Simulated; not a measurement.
### Question
NaF (rock salt, space group No. 225) is relaxed with plane-wave PAW PBEsol. What lattice parameters of the conventional cell result?

### Answer
a = 4.629 Å.

### Question
Is it a metal or does it have a gap at this level?

### Answer
A gap of 6.20 eV, direct.

Measured, for comparison: gap (eV) 11.70 [temperature not stated; as given in David Koller, Peter Blaha, Fabien Tran, Journal of Physics Condensed Matter (2013), arXiv:1304.4470] against 6.20; a (Å) 4.582 [static lattice; 0 K; as given in Daniel Mejia-Rodriguez, S. B. Trickey, Physical review. B. (2018), arXiv:1807.09216] against 4.629. The calculation is for a static lattice.

Space group Fm-3m (rock salt). The cell was relaxed with PBEsol under the symmetry of its start; of distortions, only those at the zone centre were tested.

Potentials: the later of the program's two PAW sets.
